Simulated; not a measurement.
# 1T (CdI2-type) ZrSe2

These are r²SCAN-D4 (plane waves, PAW) values and carry that method's errors.

Run with plane-wave cutoff 560 eV, 12×12×6 k mesh (along the axes of the cell as run), Fermi–Dirac smearing 0.01 eV, scalar-relativistic PAW data made under PBE.

Cell: relaxed at this level.

```
Item                                                Result
-------------------------------------------  -------------
equilibrium volume per atom                  26.06 Å³/atom
bulk modulus                                      23.4 GPa
lattice parameter a                                3.796 Å
c axis length                                      6.263 Å
band gap                                           0.71 eV
smallest direct gap on the k points sampled        1.42 eV
```

Measured, for comparison: band gap 1.18 eV (temperature not stated, not corrected to a static lattice, fundamental, indirect, our sources range from 0.90 to 1.20; as tabulated in Rybak et al. (2022), arXiv:2210.12074); lattice constant a 3.77 Å (temperature not stated, not corrected to a static lattice; as tabulated in Björkman (2014), arXiv:1406.2436); lattice parameter c 6.122 Å (temperature not stated, zero-point anharmonic expansion removed (computed with revB86b-DF2); no thermal correction; as tabulated in Björkman (2014), arXiv:1406.2436). Computed (rounded) less measured: lattice constant a +0.7 %, lattice parameter c +2.3 %.

Note: the bulk modulus comes from volumes at which shape and atoms were relaxed.

Spin–orbit coupling is not included.

The result took about 7 core-minutes (a rough figure).

The program is a first-principles code.
